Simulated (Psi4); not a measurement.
# C2H4F2 (1,1-difluoroethane): B3LYP/6-31G(d) (spherical functions)

What is the energy change on altering one bond length of C2H4F2 (1,1-difluoroethane) at B3LYP/6-31G* (spherical functions)? 

The results are computed with Psi4 1.11.

**Experimental background.**

From NIST CCCBDB, for the gas: dipole moment 2.27 D.

How close the calculation comes is told below.

### 1 The system as given

The species is C2H4F2 (8 atoms), meant as a singlet with charge 0. SMILES: `CC(F)F`. The coordinates come from a PBE0-D4/def2-TZVP relaxation.

Bond lengths: C1–C2 1.497 Å, C2–F3 1.361 Å, C2–F4 1.361 Å, C1–H5 1.091 Å, C1–H6 1.091 Å, C1–H7 1.090 Å, C2–H8 1.095 Å. Some angles: C1–C2–F3 110.3°, C1–C2–F4 110.3°, F3–C2–F4 107.0°, C1–C2–H8 114.0°, F3–C2–H8 107.5°, F4–C2–H8 107.5°, C2–C1–H5 109.4°, C2–C1–H6 109.9°, C2–C1–H7 109.9°, H5–C1–H6 109.3°.

### 2 The energy at B3LYP/6-31G(d) (spherical functions)

File run.py:

```python
import psi4

psi4.set_memory(1600000000)
psi4.set_num_threads(1)
psi4.set_output_file('output.dat', False)

m = psi4.geometry("""
0 1
C      0.003300     0.777600     0.023300
C     -0.052000    -0.718200    -0.008200
F      0.925500    -1.243400     0.779100
F      0.168200    -1.172100    -1.271900
H      0.981400     1.111900    -0.325400
H     -0.157200     1.132800     1.041800
H     -0.771000     1.190600    -0.624000
H     -1.006100    -1.136400     0.329500
units angstrom
symmetry c1
no_reorient
no_com
""")

psi4.set_options({
    'basis': '6-31G*',
    'reference': 'rks',
    'puream': True,
    'e_convergence': 1e-09,
    'd_convergence': 1e-08,
    'scf_type': 'pk',
    'dft_radial_points': 99,
    'dft_spherical_points': 590,
})

E, wfn = psi4.energy("b3lyp", return_wfn=True)
psi4.oeprop(wfn, "LOWDIN_CHARGES", "QUADRUPOLE", "DIPOLE")
print('E =', round(E, 9))
```

Started as:

```
$ python run.py
```

output.dat:

```text
Psi4 1.11 release

   => Loading Basis Set <=

    Name: 6-31G*
    Role: ORBITAL
    Keyword: BASIS

         ---------------------------------------------------------
                                   SCF
                              RKS Reference
                        1 Threads,   1525 MiB Core
         ---------------------------------------------------------

  ==> Geometry <==

    Molecular point group: c1
    Full point group: C1

    Geometry (in Angstrom), charge = 0, multiplicity = 1:

       Center              X                  Y                   Z               Mass
    ------------   -----------------  -----------------  -----------------  -----------------
         C            0.003300000000     0.777600000000     0.023300000000    12.000000000000
         C           -0.052000000000    -0.718200000000    -0.008200000000    12.000000000000
         F            0.925500000000    -1.243400000000     0.779100000000    18.998403162730
         F            0.168200000000    -1.172100000000    -1.271900000000    18.998403162730
         H            0.981400000000     1.111900000000    -0.325400000000     1.007825032230
         H           -0.157200000000     1.132800000000     1.041800000000     1.007825032230
         H           -0.771000000000     1.190600000000    -0.624000000000     1.007825032230
         H           -1.006100000000    -1.136400000000     0.329500000000     1.007825032230

  Running in c1 symmetry.

  Rotational constants: A =      0.31527  B =      0.18611  C =      0.12849 [cm^-1]
  Rotational constants: A =   9451.51380  B =   5579.58660  C =   3852.08016 [MHz]
  Nuclear repulsion =  132.710581920423635

  Charge       = 0
  Multiplicity = 1
  Electrons    = 34
  Nalpha       = 17
  Nbeta        = 17

  ==> Algorithm <==

  SCF Algorithm Type is PK.
  DIIS enabled.
  MOM disabled.
  Fractional occupation disabled.
  Guess Type is SAD.
  Energy threshold   = 1.00e-09
  Density threshold  = 1.00e-08
  Integral threshold = 1.00e-12

  ==> Primary Basis <==

  Basis Set: 6-31G*
    Blend: 6-31G*
    Number of shells: 32
    Number of basis functions: 64
    Number of Cartesian functions: 68
    Spherical Harmonics?: true
    Max angular momentum: 2

  ==> DFT Potential <==

   => LibXC <=

    Version 7.1.2

   => Composite Functional: B3LYP <=

    B3LYP Hyb-GGA Exchange-Correlation Functional

    Deriv               =              1
    GGA                 =           TRUE
    Meta                =          FALSE

    Exchange Hybrid     =           TRUE
    MP2 Hybrid          =          FALSE

   => Exchange Functionals <=

    0.0800   Slater exchange
    0.7200         Becke 88

   => Exact (HF) Exchange <=

    0.2000               HF

   => Correlation Functionals <=

    0.1900   Vosko, Wilk & Nusair (VWN5_RPA)
    0.8100   Lee, Yang & Parr

   => LibXC Density Thresholds  <==

    XC_HYB_GGA_XC_B3LYP:  1.00E-15

   => Molecular Quadrature <=

    Radial Scheme          =       TREUTLER
    Pruning Scheme         =           NONE
    Nuclear Scheme         =       TREUTLER

    Blocking Scheme        =         OCTREE
    BS radius alpha        =              1
    Pruning alpha          =              1
    Radial Points          =             99
    Spherical Points       =            590
    Total Points           =         441034
    Total Blocks           =           3181
    Max Points             =            256
    Max Functions          =             63
    Weights Tolerance      =       1.00E-15

  ==> Integral Setup <==

  Using in-core PK algorithm.
   Calculation information:
      Number of atoms:                   8
      Number of AO shells:              32
      Number of primitives:             76
      Number of atomic orbitals:        68
      Number of basis functions:        64

      Integral cutoff                 1.00e-12
      Number of threads:                 1

  Performing in-core PK
  Using 4328480 doubles for integral storage.
  We computed 136766 shell quartets total.
  Whereas there are 139656 unique shell quartets.

  ==> DiskJK: Disk-Based J/K Matrices <==

    J tasked:                  Yes
    K tasked:                  Yes
    wK tasked:                  No
    Memory [MiB]:              409
    Schwarz Cutoff:          1E-12

  Cached 100.0% of DFT collocation blocks in 0.718 [GiB].

  Minimum eigenvalue in the overlap matrix is 6.3867338244E-03.
  Reciprocal condition number of the overlap matrix is 1.3463662235E-03.
    Using symmetric orthogonalization.

  ==> Pre-Iterations <==

  SCF Guess: Superposition of Atomic Densities via on-the-fly atomic UHF (no occupation information).

   -------------------------
    Irrep   Nso     Nmo
   -------------------------
     A         64      64
   -------------------------
    Total      64      64
   -------------------------

  ==> Iterations <==

                        Total Energy        Delta E     RMS |[F,P]|

   @RKS iter SAD:  -277.85281608358815   -2.77853e+02   0.00000e+00
   @RKS iter   1:  -278.13939235849364   -2.86576e-01   9.20604e-03 ADIIS/DIIS
   @RKS iter   2:  -278.12270224979784    1.66901e-02   9.50291e-03 ADIIS/DIIS
   @RKS iter   3:  -278.29735314750576   -1.74651e-01   5.71754e-04 ADIIS/DIIS
   @RKS iter   4:  -278.29769671814688   -3.43571e-04   3.44510e-04 ADIIS/DIIS
   @RKS iter   5:  -278.29788203731596   -1.85319e-04   5.45227e-05 DIIS
   @RKS iter   6:  -278.29788605964580   -4.02233e-06   1.63824e-05 DIIS
   @RKS iter   7:  -278.29788650465599   -4.45010e-07   1.90750e-06 DIIS
   @RKS iter   8:  -278.29788651144588   -6.78989e-09   3.32263e-07 DIIS
   @RKS iter   9:  -278.29788651168013   -2.34252e-10   2.59943e-08 DIIS
   @RKS iter  10:  -278.29788651168116   -1.02318e-12   1.00719e-08 DIIS
   @RKS iter  11:  -278.29788651168104    1.13687e-13   4.86287e-09 DIIS
  Energy and wave function converged.

  ==> Post-Iterations <==

   Electrons on quadrature grid:
      Ntotal   =   33.9999999257 ; deviation = -7.429e-08

    Orbital Energies [Eh]
    ---------------------

    Doubly Occupied:

       1A    -24.685185     2A    -24.685123     3A    -10.333755
       4A    -10.184885     5A     -1.237067     6A     -1.177591
       7A     -0.772333     8A     -0.641987     9A     -0.544074
      10A     -0.531897    11A     -0.494856    12A     -0.427322
      13A     -0.414424    14A     -0.396081    15A     -0.387583
      16A     -0.375017    17A     -0.328649

    Virtual:

      18A      0.106521    19A      0.127765    20A      0.131518
      21A      0.158711    22A      0.180597    23A      0.214942
      24A      0.242676    25A      0.496933    26A      0.527250
      27A      0.564939    28A      0.586622    29A      0.590084
      30A      0.658667    31A      0.802976    32A      0.866976
      33A      0.868081    34A      0.895352    35A      0.966298
      36A      1.164412    37A      1.187368    38A      1.210814
      39A      1.247182    40A      1.315692    41A      1.361155
      42A      1.406573    43A      1.410398    44A      1.442260
      45A      1.738934    46A      1.770985    47A      1.777925
      48A      1.807592    49A      1.871505    50A      1.874781
      51A      1.922173    52A      1.991802    53A      2.059147
      54A      2.153692    55A      2.181677    56A      2.191103
      57A      2.213601    58A      2.230480    59A      2.438522
      60A      2.606909    61A      2.618190    62A      2.745685
      63A      3.024035    64A      3.033369

    Final Occupation by Irrep:
              A
    DOCC [    17 ]
    NA   [    17 ]
    NB   [    17 ]

  @RKS Final Energy:  -278.29788651168104

   => Energetics <=

    Nuclear Repulsion Energy =            132.7105819204236354
    One-Electron Energy =                -647.4373185685751650
    Two-Electron Energy =                 263.3844406995984286
    DFT Exchange-Correlation Energy =     -26.9555905631280126
    Empirical Dispersion Energy =           0.0000000000000000
    VV10 Nonlocal Energy =                  0.0000000000000000
    Total Energy =                       -278.2978865116810425

Computation Completed

Properties will be evaluated at   0.000000,   0.000000,   0.000000 [a0]

Properties computed using the SCF density matrix

 Multipole Moments:

 ------------------------------------------------------------------------------------
     Multipole            Electronic (a.u.)      Nuclear  (a.u.)        Total (a.u.)
 ------------------------------------------------------------------------------------

 L = 1.  Multiply by 2.5417464519 to convert [e a0] to [Debye]
 Dipole X            :        -16.7313981           16.2482432           -0.4831550
 Dipole Y            :         36.6184873          -36.0639113            0.5545759
 Dipole Z            :          7.6106806           -7.4128287            0.1978520
 Magnitude           :                                                    0.7616683

 ------------------------------------------------------------------------------------

	total time  =          9 seconds =       0.15 minutes

Properties will be evaluated at   0.000000,   0.000000,   0.000000 [a0]
OEProp: No title given, name of density matrix used for the following properties is 'SCF density'

 Multipole Moments:

 ------------------------------------------------------------------------------------
     Multipole            Electronic (a.u.)      Nuclear  (a.u.)        Total (a.u.)
 ------------------------------------------------------------------------------------

 L = 1.  Multiply by 2.5417464519 to convert [e a0] to [Debye]
 Dipole X            :        -16.7313981           16.2482432           -0.4831550
 Dipole Y            :         36.6184873          -36.0639113            0.5545759
 Dipole Z            :          7.6106806           -7.4128287            0.1978520
 Magnitude           :                                                    0.7616683

 L = 2.  Multiply by 1.3450342976 to convert [e a0^2] to [Debye ang]
 Quadrupole XX       :        -54.4574042           37.7618635          -16.6955407
 Quadrupole XY       :         39.6433371          -38.4004760            1.2428612
 Quadrupole XZ       :        -15.6117483           15.1184833           -0.4932650
 Quadrupole YY       :       -154.1969191          136.5221173          -17.6748018
 Quadrupole YZ       :        -16.6705967           16.2253257           -0.4452710
 Quadrupole ZZ       :        -95.5369079           77.5470198          -17.9898881
 Traceless XX        :         46.9396729          -46.1818034            0.7578695
 Traceless YY        :        -52.7998420           52.5784504           -0.2213916
 Traceless ZZ        :          5.8601692           -6.3966471           -0.5364779

 ------------------------------------------------------------------------------------
  Lowdin Charges: (a.u.)
   Center  Symbol    Alpha    Beta     Spin     Total
       1     C     3.19735  3.19735  0.00000 -0.39470
       2     C     2.92721  2.92721  0.00000  0.14558
       3     F     4.57124  4.57124  0.00000 -0.14248
       4     F     4.57129  4.57129  0.00000 -0.14258
       5     H     0.42670  0.42670  0.00000  0.14661
       6     H     0.42872  0.42872  0.00000  0.14257
       7     H     0.42870  0.42870  0.00000  0.14259
       8     H     0.44880  0.44880  0.00000  0.10240

  Total alpha = 17.00000, Total beta = 17.00000, Total charge =  0.00000
```

Standard output:

```text
E = -278.297886512
```

Run time: 10 s. Hardware: 1 thread of Intel Xeon Platinum 8488C (Sapphire Rapids), shared host; peak memory 1 GiB.

[end of part 1 of 2]
